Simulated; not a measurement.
**MgNH (triplet): one geometry, many settings at angle Mg2–N1–H3 = 141.7°**

Aim: run MgNH (triplet) at one geometry under a spread of methods and options, and see what each costs and gives.

Method: the settings change from run to run; program: unnamed code, Gaussian basis.

23 further runs of the same task are left out: 14 for a known fault of the program, 5 that didn't finish, 4 set aside as unsound or not needed.

## 1. What is computed

The geometry derives from a PBE0/def2-TZVP stationary point (not a proven minimum). One angle is set to the value named; bond lengths are kept.

3 atoms, charge 0, spin multiplicity 3.

Atoms are counted from 1 here; the program's logs count them from 0.

Bond lengths: N1–Mg2 1.882 Å, N1–H3 1.011 Å. Angles: Mg2–N1–H3 141.7°.

## 2. CISD/6-31G

Input file in.yaml:

```yaml
crystal:
  periodic: [false, false, false]
  atoms:
    - {symbol: N, position_ang: [-0.316309, 0.000000, 0.274173]}
    - {symbol: Mg, position_ang: [0.300968, 0.000000, -1.503400]}
    - {symbol: H, position_ang: [0.015341, 0.000000, 1.229227]}
basis:
  gaussian: {orbitals: 6-31G}
magnetization: {spin_polarized: false, initial_magnetization: 2}
correlation: {active_space: {ras: {orbitals: [3, 2, 13], electrons: 8, max_holes: 2, max_particles: 2}, fixed_orbitals: true}}
scf: {lower_state_search: off}
```

Command:

```
dft run in.yaml --threads 1 --pin off --events-out ev --progress --plain --max-ram 2393MiB
```

The log of the run:

```text
Functional definition: HF
  name "HF"
  cite "Fock, Z. Phys. 61, 126 (1930) doi:10.1007/BF01340294"
  parent pbe
  exchange = exact_x
  correlation = 0
these checks for a lower state are left out or cut short: stability, starts, cluster_reference, orbital_swaps, neighbouring_geometries, increment
296 factors; integrals over basis functions are off by at most 3.1e-4 eV
mean field evaluation 1: about -6925.0479 eV, gradient 2.0e1 eV
mean field evaluation 2: about -6925.0911 eV, gradient 2.0e1 eV
mean field evaluation 4: about -6926.5299 eV, gradient 3.3e0 eV
mean field evaluation 8: about -6926.6150 eV, gradient 3.1e-1 eV
mean field -6926.61640397 eV, -254.5484578166 hartree, gradient 3.3e-6 eV, S^2 2.000000; 0 other end points of the search recorded, 0 dependent functions left out
reference -6926.61640397 eV, -254.5484578166 hartree; 11, 9 occupied and 13, 15 virtual orbitals, 296 factors
state -6929.41689915 eV, -254.6513741163 hartree
Total energy: -6929.41689915 eV, -254.6513741163 hartree
Checks for a lower state left out: stability, starts, cluster_reference, orbital_swaps, neighbouring_geometries, increment
```

It took 0.39 s on 1 thread of Intel Xeon at 2.60GHz, shared host.

From the report: 7,600 determinants.

## 3. MP2 on ROHF/def2-mTZVP

Input file in.yaml:

```yaml
crystal:
  periodic: [false, false, false]
  atoms:
    - {symbol: N, position_ang: [-0.316309, 0.000000, 0.274173]}
    - {symbol: Mg, position_ang: [0.300968, 0.000000, -1.503400]}
    - {symbol: H, position_ang: [0.015341, 0.000000, 1.229227]}
basis:
  gaussian: {orbitals: def2-mTZVP}
magnetization: {spin_polarized: false, initial_magnetization: 2}
correlation: {method: mp2, electrons: valence}
accuracy: high
output: {forces: true}
```

The command is unchanged.

The log of the run (excerpt; [...] marks lines left out):

```text
Functional definition: HF
  name "HF"
  cite "Fock, Z. Phys. 61, 126 (1930) doi:10.1007/BF01340294"
  parent pbe
[...]
653 factors; integrals over basis functions are off by at most 3.9e-9 eV
[...]
mean field -6927.56941142 eV, -254.5834801943 hartree, gradient 4.7e-8 eV, S^2 2.000000; 8 other end points of the search recorded, 0 dependent functions left out
[...]
2 core orbitals not correlated: weight in the atoms' cores, before any rotation towards them, 1.000 or more for the frozen orbitals, at most 0.000 for the correlated occupied ones
reference -6927.56941142 eV, -254.5834801943 hartree; 9, 7 occupied and 25, 27 virtual orbitals, 653 factors
second order -6.16857650 eV of doubles, -0.07092428 eV of singles
[...]
Total energy: -6933.80891219 eV, -254.8127776186 hartree
Atom 0 at    -0.316309     0.000000     0.274173 Å, force    -0.386870    -0.000000     0.499956 eV/Å
Atom 1 at     0.300968     0.000000    -1.503400 Å, force     0.282518     0.000000    -0.828787 eV/Å
Atom 2 at     0.015341     0.000000     1.229227 Å, force     0.104352    -0.000000     0.328831 eV/Å
Dipole moment:     0.404112     0.000000    -0.495850 e Å
```

It took 1.2 s on 1 thread of Intel Xeon at 2.60GHz, shared host.

## 4. CCSD on ROHF/6-31G

Edit in.yaml of step 3 so:

```diff
@@ -7,6 +7,5 @@
 basis:
-  gaussian: {orbitals: def2-mTZVP}
+  gaussian: {orbitals: 6-31G}
 magnetization: {spin_polarized: false, initial_magnetization: 2}
-correlation: {method: mp2, electrons: valence}
-accuracy: high
-output: {forces: true}
+correlation: {method: ccsd, electrons: outside_noble_gas}
+scf: {omitted_lower_state_checks: [cluster_reference]}
```

Same command.

The log of the run (excerpt; [...] marks lines left out):

```text
Functional definition: HF
  name "HF"
  cite "Fock, Z. Phys. 61, 126 (1930) doi:10.1007/BF01340294"
  parent pbe
[...]
296 factors; integrals over basis functions are off by at most 3.1e-4 eV
[...]
mean field -6926.61640397 eV, -254.5484578166 hartree, gradient 3.3e-6 eV, S^2 2.000000; 7 other end points of the search recorded, 0 dependent functions left out
6 core orbitals not correlated: weight in the atoms' cores, before any rotation towards them, 1.000 or more for the frozen orbitals, at most 0.000 for the correlated occupied ones
reference -6926.61640397 eV, -254.5484578166 hartree; 5, 3 occupied and 13, 15 virtual orbitals, 296 factors
second order -2.50860769 eV of doubles, -0.02411775 eV of singles
cycle   1  -2.71515798 eV  change   -1.8e-1 eV  update   6.7e-2
[...]
cycle  14  -2.91422973 eV  change   -9.9e-7 eV  update   9.8e-6
Total energy: -6929.53063370 eV, -254.6555537838 hartree
Checks for a lower state left out: cluster_reference
```

Wall time 0.42 s (1 thread of Intel Xeon at 2.60GHz, shared host).

From the report: correlation -2.9142 eV; T1 0.035; largest double amplitude 0.05.

## 5. CASSCF(2,3)/6-31G

Input file in.yaml:

```yaml
crystal:
  periodic: [false, false, false]
  atoms:
    - {symbol: N, position_ang: [-0.316309, 0.000000, 0.274173]}
    - {symbol: Mg, position_ang: [0.300968, 0.000000, -1.503400]}
    - {symbol: H, position_ang: [0.015341, 0.000000, 1.229227]}
basis:
  gaussian: {orbitals: 6-31G, point_charges: [{charge: -0.50, position_ang: [4.454, 0.426, 0.379]}]}
magnetization: {spin_polarized: false, initial_magnetization: 2}
correlation: {active_space: {window: {electrons: 2, orbitals: 3}, states: [{multiplicity: 3, weights: [0.5, 1, 0.5]}], root: 1}}
output: {forces: true}
```

Launched as before.

The log of the run (excerpt; [...] marks lines left out):

```text
Functional definition: HF
  name "HF"
  cite "Fock, Z. Phys. 61, 126 (1930) doi:10.1007/BF01340294"
  parent pbe
[...]
512 factors; integrals over basis functions are off by at most 1.7e-7 eV
[...]
mean field -6926.74389972 eV, -254.5531431990 hartree, gradient 2.2e-6 eV, S^2 2.000000; 5 other end points of the search recorded, 0 dependent functions left out
reference -6926.74389972 eV, -254.5531431990 hartree; 11, 9 occupied and 13, 15 virtual orbitals, 512 factors
state -6926.55840696 eV, -254.5463264658 hartree
state -6922.97857470 eV, -254.4147700570 hartree
state -6919.78589120 eV, -254.2974411024 hartree
[...]
Total energy: -6922.97857470 eV, -254.4147700570 hartree
Atom 0 at    -0.316309     0.000000     0.274173 Å, force    -0.310336    -0.045154     0.901406 eV/Å
Atom 1 at     0.300968     0.000000    -1.503400 Å, force     0.406287     0.031187    -0.433898 eV/Å
Atom 2 at     0.015341     0.000000     1.229227 Å, force    -0.054701     0.023307    -0.387329 eV/Å
Dipole moment:     0.531005     0.013500    -0.856173 e Å
```

It took 0.6 s on 1 thread of Intel Xeon at 2.60GHz, shared host.

From the report: 9 determinants; active occupations (of the averaged states) 0.75, 0.75, 0.50.

## 6. MRCISD+Q(relaxed)(14,8)/6-31G

Input file in.yaml:

```yaml
crystal:
  periodic: [false, false, false]
  atoms:
    - {symbol: N, position_ang: [-0.316309, 0.000000, 0.274173]}
    - {symbol: Mg, position_ang: [0.300968, 0.000000, -1.503400]}
    - {symbol: H, position_ang: [0.015341, 0.000000, 1.229227]}
basis:
  gaussian: {orbitals: 6-31G, fitting: {mean_field: def2-universal-jkfit}}
magnetization: {spin_polarized: false, initial_magnetization: 2}
correlation: {method: fic_mrcisd_q_relaxed, electrons: all, active_space: {window: {electrons: 14, orbitals: 8}, states: [{multiplicity: 3, weights: [0.5, 1]}], root: 1}}
```

The command is unchanged.

The log of the run (excerpt; [...] marks lines left out):

```text
Functional definition: HF
  name "HF"
  cite "Fock, Z. Phys. 61, 126 (1930) doi:10.1007/BF01340294"
  parent pbe
[...]
207 factors; integrals over basis functions are off by at most 2.5e-2 eV
[...]
mean field -6926.61602410 eV, -254.5484438568 hartree, gradient 7.2e-7 eV, S^2 2.000000; 7 other end points of the search recorded, 0 dependent functions left out
reference -6926.61602410 eV, -254.5484438568 hartree; 11, 9 occupied and 13, 15 virtual orbitals, 207 factors
state -6926.57148005 eV, -254.5468068931 hartree
state -6926.44731750 eV, -254.5422440036 hartree
contracted CI cycle   1: correlation 0.00000000 eV, 0.0000000000 hartree, residual 1.50e1 eV
contracted CI cycle   2: correlation -2.74513453 eV, -0.1008818334 hartree, residual 3.01e0 eV
contracted CI cycle   3: correlation -2.88715392 eV, -0.1061009495 hartree, residual 1.23e0 eV
contracted CI cycle   4: correlation -2.90806592 eV, -0.1068694514 hartree, residual 4.07e-1 eV
[...]
contracted CI cycle   3: correlation -2.85472402 eV, -0.1049091727 hartree, residual 1.25e0 eV
contracted CI cycle   4: correlation -2.87269014 eV, -0.1055694156 hartree, residual 3.94e-1 eV
contracted CI cycle   5: correlation -2.87497449 eV, -0.1056533640 hartree, residual 1.84e-1 eV
contracted CI cycle   6: correlation -2.87538766 eV, -0.1056685474 hartree, residual 7.73e-2 eV
contracted CI cycle   7: correlation -2.87544664 eV, -0.1056707148 hartree, residual 3.39e-2 eV
contracted CI cycle   8: correlation -2.87545660 eV, -0.1056710810 hartree, residual 1.15e-2 eV
contracted CI cycle   9: correlation -2.87545809 eV, -0.1056711358 hartree, residual 4.82e-3 eV
contracted CI cycle  10: correlation -2.87545834 eV, -0.1056711450 hartree, residual 2.42e-3 eV
contracted CI cycle  11: correlation -2.87545839 eV, -0.1056711469 hartree, residual 1.04e-3 eV
state -6926.44731750 eV, -254.5422440036 hartree; corrected -6929.49013167 eV, -254.6540653618 hartree
WARN: 5 active orbitals are nearly empty or full. The corrections depend on them more than the energy does, and are more stable in an active space without them
Total energy: -6929.49013167 eV, -254.6540653618 hartree
```

Run time: 3.1 s. Hardware: 1 thread of Intel Xeon at 2.60GHz, shared host.

The report marks this result as in doubt.

## 7. CCSDT(Q)/6-31G*

Input file in.yaml:

```yaml
crystal:
  periodic: [false, false, false]
  atoms:
    - {symbol: N, position_ang: [-0.316309, 0.000000, 0.274173]}
    - {symbol: Mg, position_ang: [0.300968, 0.000000, -1.503400]}
    - {symbol: H, position_ang: [0.015341, 0.000000, 1.229227]}
basis:
  gaussian: {orbitals: "6-31G*"}
magnetization: {spin_polarized: false, initial_magnetization: 2}
hamiltonian: {xc: {name: PBE0}}
correlation: {method: ccsdt_q, electrons: outside_noble_gas}
scf: {omitted_lower_state_checks: [cluster_reference]}
output: {forces: true}
```

The command is unchanged.

The log of the run (excerpt; [...] marks lines left out):

```text
Functional definition: PBE0
  name "PBE0"
  cite "Adamo & Barone, J. Chem. Phys. 110, 6158 (1999) doi:10.1063/1.478522"
  cite "Perdew, Burke & Ernzerhof, Phys. Rev. Lett. 77, 3865 (1996) doi:10.1103/PhysRevLett.77.3865"
  parent pbe
[...]
569 factors; integrals over basis functions are off by at most 1.8e-7 eV
[...]
mean field -6942.85756994 eV, -255.1453096573 hartree, gradient 7.2e-6 eV, S^2 2.000000; 3 other end points of the search recorded, 0 dependent functions left out
6 core orbitals not correlated: weight in the atoms' cores, before any rotation towards them, 1.000 or more for the frozen orbitals, at most 0.000 for the correlated occupied ones
reference -6926.78288343 eV, -254.5545758239 hartree; 5, 3 occupied and 25, 27 virtual orbitals, 569 factors
second order -4.24428575 eV of doubles, -0.18869587 eV of singles
cycle   1  -4.55764248 eV  change   -1.3e-1 eV  update   7.4e-2
[...]
cycle  25  -4.86140824 eV  change   -1.0e-8 eV  update   8.1e-8
perturbative correction -0.01329332 eV, -0.0004885204 hartree
[...]
Total energy: -6931.65758499 eV, -254.7337178020 hartree
Atom 0 at    -0.316309     0.000000     0.274173 Å, force    -0.590676    -0.000000     0.424242 eV/Å
Atom 1 at     0.300968     0.000000    -1.503400 Å, force     0.365847     0.000000    -1.032450 eV/Å
Atom 2 at     0.015341     0.000000     1.229227 Å, force     0.224829    -0.000000     0.608208 eV/Å
Dipole moment:     0.227253    -0.000000    -0.068387 e Å
Checks for a lower state left out: cluster_reference
```

It took 49 s on 1 thread of Intel Xeon at 2.60GHz, shared host; peak memory 0.58 GiB.

From the report: correlation -4.8747 eV; T1 0.018; largest double amplitude 0.04. The orbitals are Kohn-Sham ones, so correlation energy and T1 don't compare with those on Hartree-Fock orbitals.

## 8. The runs in one table

Where basis and cores are those of an earlier FCI/6-31G run (-6929.6136 eV), and the state is the same kind, the miss against it is given. † marks a result that the program doubts.

| level | correlated | functions | energy (eV) | from FCI (meV) | time |
| --- | --- | --- | --- | --- | --- |
| CISD/6-31G | outside noble gas | 24 | -6929.4169 | 196.7 | 0.39 s |
| MP2 on ROHF/def2-mTZVP | valence | 36 | -6933.8089 |  | 1.2 s |
| CCSD on ROHF/6-31G | outside noble gas | 24 | -6929.5306 | 83.0 | 0.42 s |
| CASSCF(2,3)/6-31G (excited root 1 of an average, beside a point charge) |  | 24 | -6922.9786 |  | 0.6 s |
| MRCISD+Q(relaxed)(14,8)/6-31G (excited root 1 of an average) † | all | 24 | -6929.4901 |  | 3.1 s |
| CCSDT(Q)/6-31G* (on PBE0 orbitals) | outside noble gas | 36 | -6931.6576 |  | 49 s |

## 9. Summary of results

| quantity | value |
| --- | --- |
| runs | 6 |
| quickest | CISD/6-31G, 0.39 s |
| slowest | CCSDT(Q)/6-31G* (on PBE0 orbitals), 49 s |

What this shows: Total energies in different bases, with other cores or another treatment of relativity can't be set against each other. CCSDT(Q)/6-31G* (on PBE0 orbitals) took 126 times as long as CISD/6-31G; the jobs differ in more than the method. Among the correlated runs with a miss given, it spans +83 to +197 meV.
